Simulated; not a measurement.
# SiPN (singlet): B2PLYP, RKS PBE0, RPA-PBE over vertical spin and charge gaps and displaced geometries, cc-pVDZ

How well do these functionals follow the top wave-function level for SiPN (singlet) over vertical spin and charge gaps and displaced geometries?

Method: cc-pVDZ, all electrons in the functionals, frozen cores in the correlation of double hybrids and RPA; program: unnamed code, Gaussian basis.

To be run: B2PLYP, RKS PBE0, RPA-PBE, at charge 0, singlet; charge 0, triplet; charge 1, doublet; displaced geometry v1; displaced geometry v2 (not every functional at every point).

25 further runs of the same task are left out: 8 for a known fault of the program, 8 that didn't finish, 9 set aside as unsound or not needed.

## Step 1: What is computed

The geometry is a PBE0/def2-TZVP stationary point (not a proven minimum).

3 atoms, charge 0, spin multiplicity 1.

Atoms are counted from 1 here; the program's logs count them from 0.

Bond lengths: P1–N2 1.566 Å, N2–Si3 1.632 Å. Angles: P1–N2–Si3 180.0°.

No dispersion term is added.

The geometry shown and the zero of energy belong to the point charge 0, singlet. The yardstick, UCCSD(T), and other wave-function levels (R restricted, U unrestricted, valence and pair active spaces) come from earlier runs.

## Step 2: B2PLYP, charge 0, singlet

File in.yaml:

```yaml
crystal:
  periodic: [false, false, false]
  atoms:
    - {symbol: P, position_ang: [0.000000, 0.000000, 1.588200]}
    - {symbol: N, position_ang: [0.000000, 0.000000, 0.021900]}
    - {symbol: Si, position_ang: [0.000000, 0.000000, -1.610100]}
basis:
  gaussian: {orbitals: cc-pVDZ}
magnetization: {spin_polarized: true, initial_magnetization: 0}
hamiltonian: {xc: {name: B2PLYP}}
correlation: {electrons: outside_noble_gas}
```

Started as:

```console
> dft run in.yaml --threads 1 --pin off --events-out ev --progress --plain --max-ram 2393MiB
```

What it wrote:

```text
Functional definition: B2PLYP
  name "B2PLYP"
  cite "Grimme, J. Chem. Phys. 124, 034108 (2006) doi:10.1063/1.2148954"
  cite "Becke, Phys. Rev. A 38, 3098 (1988) doi:10.1103/PhysRevA.38.3098"
  cite "Lee, Yang & Parr, Phys. Rev. B 37, 785 (1988) doi:10.1103/PhysRevB.37.785"
  parameter a = 0.53
  parameter c = 0.27
  exchange = (1 - a)*b88_x + a*exact_x
  correlation = (1 - c)*lyp_c + c*(mp2_os + mp2_ss)
513 factors; integrals over basis functions are off by at most 9.1e-4 eV
mean field evaluation 1: about -18637.6858 eV, gradient 3.2e1 eV
mean field evaluation 2: about -18637.8161 eV, gradient 3.2e1 eV
mean field evaluation 4: about -18642.2516 eV, gradient 2.9e0 eV
mean field evaluation 8: about -18642.3176 eV, gradient 4.0e-1 eV
mean field evaluation 16: about -18642.3191 eV, gradient 2.8e-5 eV
mean field evaluation 32: about -18643.1105 eV, gradient 2.4e-2 eV
mean field evaluation 64: about -18642.3322 eV, gradient 2.5e-3 eV
mean field evaluation 96: about -18643.1106 eV, gradient 5.6e-6 eV
mean field -18643.11056963 eV, -685.1216766798 hartree, gradient 5.6e-6 eV, S^2 1.044019; 7 other end points of the search recorded, 0 dependent functions left out
11 core orbitals not correlated: weight in the atoms' cores, before any rotation towards them, 1.000 or more for the frozen orbitals, at most 0.000 for the correlated occupied ones
reference -18643.11070510 eV, -685.1216816581 hartree; 7, 7 occupied and 32, 32 virtual orbitals, 513 factors
second order -11.52297901 eV of doubles, -0.00000000 eV of singles
Total energy: -18646.22190943 eV, -685.2360163084 hartree
```

It took 4.2 s on 1 thread of Intel Xeon 6975P-C, shared host.

From the report: ⟨S²⟩ of the determinant 1.044 (pure singlet: 0.00). The determinant is far from a pure spin state, so its energy mixes those of several spin states (harmless only where they are near-degenerate, as at dissociation).

## Step 3: B2PLYP, charge 0, triplet

Changes to in.yaml since step 2:

```diff
@@ -8,3 +8,3 @@
   gaussian: {orbitals: cc-pVDZ}
-magnetization: {spin_polarized: true, initial_magnetization: 0}
+magnetization: {spin_polarized: true, initial_magnetization: 2}
 hamiltonian: {xc: {name: B2PLYP}}
```

Launched as before.

What it wrote (excerpt; [...] marks lines left out):

```text
Functional definition: B2PLYP
  name "B2PLYP"
  cite "Grimme, J. Chem. Phys. 124, 034108 (2006) doi:10.1063/1.2148954"
  cite "Becke, Phys. Rev. A 38, 3098 (1988) doi:10.1103/PhysRevA.38.3098"
  cite "Lee, Yang & Parr, Phys. Rev. B 37, 785 (1988) doi:10.1103/PhysRevB.37.785"
[...]
513 factors; integrals over basis functions are off by at most 9.1e-4 eV
[...]
mean field -18643.39203575 eV, -685.1320203689 hartree, gradient 5.7e-6 eV, S^2 2.072810; 2 other end points of the search recorded, 0 dependent functions left out
11 core orbitals not correlated: weight in the atoms' cores, before any rotation towards them, 1.000 or more for the frozen orbitals, at most 0.000 for the correlated occupied ones
reference -18643.39217172 eV, -685.1320253657 hartree; 8, 6 occupied and 31, 33 virtual orbitals, 513 factors
second order -11.34866732 eV of doubles, -0.00000000 eV of singles
Total energy: -18646.45631190 eV, -685.2446304403 hartree
```

It took 1.4 s on 1 thread of Intel Xeon 6975P-C, shared host.

From the report: ⟨S²⟩ of the determinant 2.073 (pure triplet: 2.00).

From charge 0, singlet: -5.4 kcal/mol.

## Step 4: B2PLYP, charge 1, doublet

Changes to in.yaml since step 3:

```diff
@@ -8,3 +8,4 @@
   gaussian: {orbitals: cc-pVDZ}
-magnetization: {spin_polarized: true, initial_magnetization: 2}
+total_charge: 1
+magnetization: {spin_polarized: true, initial_magnetization: 1}
 hamiltonian: {xc: {name: B2PLYP}}
```

Launched as before.

What it wrote (excerpt; [...] marks lines left out):

```text
Functional definition: B2PLYP
  name "B2PLYP"
  cite "Grimme, J. Chem. Phys. 124, 034108 (2006) doi:10.1063/1.2148954"
  cite "Becke, Phys. Rev. A 38, 3098 (1988) doi:10.1103/PhysRevA.38.3098"
  cite "Lee, Yang & Parr, Phys. Rev. B 37, 785 (1988) doi:10.1103/PhysRevB.37.785"
[...]
513 factors; integrals over basis functions are off by at most 9.1e-4 eV
[...]
mean field -18636.08630382 eV, -684.8635396723 hartree, gradient 2.7e-6 eV, S^2 0.767676; 0 other end points of the search recorded, 0 dependent functions left out
11 core orbitals not correlated: weight in the atoms' cores, before any rotation towards them, 1.000 or more for the frozen orbitals, at most 0.000 for the correlated occupied ones
reference -18636.08642789 eV, -684.8635442319 hartree; 7, 6 occupied and 32, 33 virtual orbitals, 513 factors
second order -10.84467558 eV of doubles, -0.00000000 eV of singles
Total energy: -18639.01449030 eV, -684.9711485406 hartree
```

Run time: 1.8 s. Hardware: 1 thread of Intel Xeon 6975P-C, shared host.

From the report: ⟨S²⟩ of the determinant 0.768 (pure doublet: 0.75).

From charge 0, singlet: +166.2 kcal/mol.

## Step 5: B2PLYP, displaced geometry v1

File in.yaml:

```yaml
crystal:
  periodic: [false, false, false]
  atoms:
    - {symbol: P, position_ang: [-0.015433, -0.009008, 1.609840]}
    - {symbol: N, position_ang: [-0.016266, -0.025151, 0.032387]}
    - {symbol: Si, position_ang: [0.031698, 0.034159, -1.642227]}
basis:
  gaussian: {orbitals: cc-pVDZ}
magnetization: {spin_polarized: true, initial_magnetization: 0}
hamiltonian: {xc: {name: B2PLYP}}
correlation: {electrons: outside_noble_gas}
```

The command is unchanged.

What it wrote (excerpt; [...] marks lines left out):

```text
Functional definition: B2PLYP
  name "B2PLYP"
  cite "Grimme, J. Chem. Phys. 124, 034108 (2006) doi:10.1063/1.2148954"
  cite "Becke, Phys. Rev. A 38, 3098 (1988) doi:10.1103/PhysRevA.38.3098"
  cite "Lee, Yang & Parr, Phys. Rev. B 37, 785 (1988) doi:10.1103/PhysRevB.37.785"
[...]
513 factors; integrals over basis functions are off by at most 9.0e-4 eV
[...]
mean field -18643.07584385 eV, -685.1204005307 hartree, gradient 2.0e-10 eV, S^2 1.051376; 14 other end points of the search recorded, 0 dependent functions left out
11 core orbitals not correlated: weight in the atoms' cores, before any rotation towards them, 1.000 or more for the frozen orbitals, at most 0.000 for the correlated occupied ones
reference -18643.07598028 eV, -685.1204055447 hartree; 7, 7 occupied and 32, 32 virtual orbitals, 513 factors
second order -11.72195818 eV of doubles, -0.00000000 eV of singles
Total energy: -18646.24090899 eV, -685.2367145294 hartree
```

Wall time 56 s (1 thread of Intel Xeon 6975P-C, shared host).

From the report: ⟨S²⟩ of the determinant 1.051 (pure singlet: 0.00). The determinant is far from a pure spin state, so its energy mixes those of several spin states (harmless only where they are near-degenerate, as at dissociation).

From charge 0, singlet: -0.4 kcal/mol.

## Step 6: B2PLYP, displaced geometry v2

File in.yaml:

```yaml
crystal:
  periodic: [false, false, false]
  atoms:
    - {symbol: P, position_ang: [0.084376, 0.005225, 1.583198]}
    - {symbol: N, position_ang: [-0.080498, 0.013599, 0.028491]}
    - {symbol: Si, position_ang: [-0.003878, -0.018825, -1.611689]}
basis:
  gaussian: {orbitals: cc-pVDZ}
magnetization: {spin_polarized: true, initial_magnetization: 0}
hamiltonian: {xc: {name: B2PLYP}}
correlation: {electrons: outside_noble_gas}
```

The command is unchanged.

What it wrote (excerpt; [...] marks lines left out):

```text
Functional definition: B2PLYP
  name "B2PLYP"
  cite "Grimme, J. Chem. Phys. 124, 034108 (2006) doi:10.1063/1.2148954"
  cite "Becke, Phys. Rev. A 38, 3098 (1988) doi:10.1103/PhysRevA.38.3098"
  cite "Lee, Yang & Parr, Phys. Rev. B 37, 785 (1988) doi:10.1103/PhysRevB.37.785"
[...]
513 factors; integrals over basis functions are off by at most 9.1e-4 eV
[...]
mean field -18643.07799725 eV, -685.1204796667 hartree, gradient 1.6e-10 eV, S^2 1.045537; 8 other end points of the search recorded, 0 dependent functions left out
11 core orbitals not correlated: weight in the atoms' cores, before any rotation towards them, 1.000 or more for the frozen orbitals, at most 0.000 for the correlated occupied ones
reference -18643.07813420 eV, -685.1204846998 hartree; 7, 7 occupied and 32, 32 virtual orbitals, 513 factors
second order -11.56255252 eV of doubles, -0.00000000 eV of singles
Total energy: -18646.20002338 eV, -685.2352120111 hartree
```

Run time: 40 s. Hardware: 1 thread of Intel Xeon 6975P-C, shared host.

From the report: ⟨S²⟩ of the determinant 1.046 (pure singlet: 0.00). The determinant is far from a pure spin state, so its energy mixes those of several spin states (harmless only where they are near-degenerate, as at dissociation).

From charge 0, singlet: +0.5 kcal/mol.

## Step 7: RKS PBE0, charge 0, singlet

File in.yaml:

```yaml
crystal:
  periodic: [false, false, false]
  atoms:
    - {symbol: P, position_ang: [0.000000, 0.000000, 1.588200]}
    - {symbol: N, position_ang: [0.000000, 0.000000, 0.021900]}
    - {symbol: Si, position_ang: [0.000000, 0.000000, -1.610100]}
basis:
  gaussian: {orbitals: cc-pVDZ}
hamiltonian: {xc: {name: PBE0}}
```

Launched as before.

What it wrote:

```text
Functional definition: PBE0
  name "PBE0"
  cite "Adamo & Barone, J. Chem. Phys. 110, 6158 (1999) doi:10.1063/1.478522"
  cite "Perdew, Burke & Ernzerhof, Phys. Rev. Lett. 77, 3865 (1996) doi:10.1103/PhysRevLett.77.3865"
  parent pbe
  parameter a = 0.25
  parameter kappa = 0.804
  parameter beta = 0.06672455060314922
  exchange = (1 - a)*pbe_x(kappa = kappa, mu = beta*pi^2/3) + a*exact_x
  correlation = pbe_c(beta = beta)
513 factors; integrals over basis functions are off by at most 9.1e-4 eV
mean field evaluation 1: about -18638.4559 eV, gradient 5.5e1 eV
mean field evaluation 2: about -18603.7700 eV, gradient 1.2e2 eV
mean field evaluation 4: about -18644.8809 eV, gradient 7.1e0 eV
mean field evaluation 8: about -18645.1657 eV, gradient 4.3e-1 eV
mean field evaluation 16: about -18645.1665 eV, gradient 5.7e-5 eV
mean field -18645.16654892 eV, -685.1972325251 hartree, gradient 5.7e-5 eV, S^2 0.000000; 1 other end points of the search recorded, 0 dependent functions left out
reference -18645.16656921 eV, -685.1972332705 hartree; 18, 18 occupied and 32, 32 virtual orbitals, 513 factors
Total energy: -18645.16656921 eV, -685.1972332705 hartree
```

Wall time 0.75 s (1 thread of Intel Xeon 6975P-C, shared host).

[end of part 1 of 2]
